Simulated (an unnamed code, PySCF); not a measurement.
Gas-phase enthalpy of formation at 298 K, by the atomisation route, of FC(F)=C(F)F (SMILES; C2F4, 1,1,2,2-tetrafluoroethene). Each molecule is optimised on its own at B3LYP-D3(BJ)/def2-TZVP (unnamed code). Valence correlation only, unless marked. UHF or UKS for open shells. Spin-orbit coupling is left out. No relativistic terms. CBS(X,Y): correlation extrapolated as X^-3; Hartree-Fock from the larger set. [CCSD(T)-MP2]/basis is that difference in the basis named. Thermal terms are rigid-rotor harmonic-oscillator values from B3LYP-D3(BJ) frequencies (PySCF) at 298.15 K and 1 atm. 1 Eh = 627.5095 kcal/mol.

```tsv
species	count	E, RI-MP2/CBS(cc-pVTZ,cc-pVQZ)+[CCSD(T)-MP2]/cc-pVTZ (unnamed code) (Eh)	E, PBE/def2-TZVPD (unnamed code) (Eh)	measured ΔHf at 0 K (kcal/mol)	H(298) - H(0) of the element (kcal/mol)
FC(F)=C(F)F	1	-475.18228	-475.27804	-	-
C atom	2	-37.79136	-37.79605	169.98	0.25
F atom	4	-99.66587	-99.67049	18.47	1.05
```

Molecule: zero-point energy 13.48, H(298) - H(0) 3.87 kcal/mol. The route leaves out scalar relativity and anharmonic zero-point terms, the atoms' spin-orbit terms, and in the frozen-core level the core correlation. Atomic data: G2/97 table in ASE.

Q: Work out De, D0 and ΔHf at 0 and 298 K at both levels, and their errors against the measured value.

A: 
The atoms' values sum to 413.84 (0 K) and 4.70 (thermal), in kcal/mol.
- RI-MP2/CBS(cc-pVTZ,cc-pVQZ)+[CCSD(T)-MP2]/cc-pVTZ: De = 587.40; D0 = 587.40 - 13.48 = 573.92; ΔHf(0 K) = 413.84 - 573.92 = -160.08; ΔHf(298 K) = -160.08 + 3.87 - 4.70 = -160.91; error -3.5.
- PBE/def2-TZVPD: De = 630.01; D0 = 630.01 - 13.48 = 616.53; ΔHf(0 K) = 413.84 - 616.53 = -202.69; ΔHf(298 K) = -202.69 + 3.87 - 4.70 = -203.52; error -46.1.
Measured: -157.4 kcal/mol (G2/97 table in ASE (Curtiss et al.)). This older value is known to be too high: later thermochemical work puts C2F4 several kcal/mol lower. Most of the composite level's -3.5 therefore comes from the reference, not the method; PBE's strong overbinding stands either way.
